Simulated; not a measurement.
# Property card for RbCl

RbCl (rock salt, Fm-3m), a = b = c = 6.659 Å, α = β = γ = 90.00°; the cell used has 2 atoms.

Space group Fm-3m (No. 225), rock salt; conventional cell a = 6.6592 Å, b = 6.6592 Å, c = 6.6592 Å, α = 90.00°, β = 90.00°, γ = 90.00°.

Method: DFT-HSE06 with PAW potentials. Geometry: relaxed at this level of theory. Other levels are named where they apply.

### Cell and energy

```
Property              Value
---------------  ----------
Volume per atom    36.91 Å³
Density          2.72 g/cm³
```

### Electronic structure

```
Quantity                                                                               Value
----------------------------  --------------------------------------------------------------
Band gap                                                                    6.18 eV (direct)
Valence-band maximum                                                                    at Γ
Conduction-band minimum                                                                 at Γ
Gap with spin–orbit coupling  6.13 eV (at the special points and the edges found without it)
```

### Mechanics

```
Property                              Result
----------------------------------  --------
Bulk modulus (Birch–Murnaghan fit)  15.0 GPa
Pressure derivative B′                   5.0
```

### Charges

```
Quantity                     Result
-------------  --------------------
Bader charges  Rb +0.86, Cl -0.86 e
```

Measured values beside these (the calculation is for a static lattice, so differences also hold thermal and zero-point effects unless the basis says static lattice):

```tsv
quantity	measured	HSE06	basis and source
gap (eV)	8.50	6.18 (6.13 with spin–orbit coupling)	temperature not stated; as given in arXiv:cond-mat/9809176
a (Å)	6.532	6.659	0 K or low temperature; as given in Klaus Doll, Hermann Stoll, Physical review. B, Condensed matter (1998), arXiv:cond-mat/9801031
B₀ (GPa)	18.7	15.0	0 K or low temperature; 4 K; as given in Klaus Doll, Hermann Stoll, Physical review. B, Condensed matter (1998), arXiv:cond-mat/9801031
```

The cell was relaxed with HSE06 under the symmetry of its start. The hybrid was solved on a coarse mesh, the path and, where they were found, the r²SCAN edge points; its band edges are the extreme levels among these. Scalar-relativistic: spin–orbit coupling is off unless named, which matters more the heavier the elements.

Potentials: the later of the program's two PAW sets.
